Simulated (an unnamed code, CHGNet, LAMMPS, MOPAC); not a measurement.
How well does each level of theory give the elastic constant C12 of zinc-blende GaAs?

Reference value: 53 GPa (measured, temperature not stated, no zero-point or thermal correction; as tabulated in Råsander and Moram (2015), arXiv:1505.02379).

| level (code) | value (GPa) | cell (Å³/atom) | difference (%) |
|---|---|---|---|
| BOP GaAs.bop.table (LAMMPS) | 53.5 | 22.71 | +0.9 |
| PM7 semi-empirical Hartree-Fock (MOPAC) | 93.5 | 22.42 | +76 |
| CHGNet 0.3.0 | 11.3 | 23.67 | -79 |
| LDA (unnamed code) | 53.0 | 21.99 | 0.0 |
| PBE (unnamed code) | 41.6 | 23.70 | -22 |
| PBEsol (unnamed code) | 49.2 | 22.65 | -7.2 |
| PBE-D3(BJ) (unnamed code) | 48.2 | 22.85 | -9.1 |
| r²SCAN (unnamed code) | 49.9 | 22.75 | -5.8 |
| HSE06 (unnamed code) | 49.7 | 22.94 | -6.2 |
| LC-ωPBE (unnamed code) | 66.2 | 21.64 | +25 |
| PBE0 (unnamed code) | 50.8 | 22.87 | -4.2 |
| Hartree–Fock (unnamed code) | 51.1 | 23.83 | -3.6 |

Leaving aside BOP GaAs.bop.table (such potentials are often fitted to it): The reference's temperature isn't stated, so close values are not ranked against it. Off by more than 25 %, or 35 % on the side where a correction would as a rule narrow the miss (bounds picked here): CHGNet 0.3.0 (-79 %), PM7 semi-empirical Hartree-Fock (MOPAC) (+76 %).

The measured value isn't corrected to a static lattice, so vibrations enter the comparison.  PM7 semi-empirical Hartree-Fock (MOPAC): the method was fitted mainly to molecules. PM7 semi-empirical Hartree-Fock (MOPAC): the run uses a supercell at the zone centre in place of a k mesh. PBE-D3(BJ): the dispersion coefficients are held fixed in the derivatives. Each level is taken at its own relaxed cell. Cutoffs and k meshes differ between the levels. The unnamed code's density-functional and Hartree–Fock values are scalar-relativistic unless marked +SOC, with PAW data made under PBE.

Empirical potentials (BOP GaAs.bop.table) are fitted to chosen data: where that held the value shown, agreement is built in, and what lay outside the fit can be far off. Machine-learned potentials (CHGNet 0.3.0) are trained on DFT data: a solid inside that data is no test of them.

Differences are worked out from the printed values.

The unnamed code is a quantum-chemistry and plane-wave program.
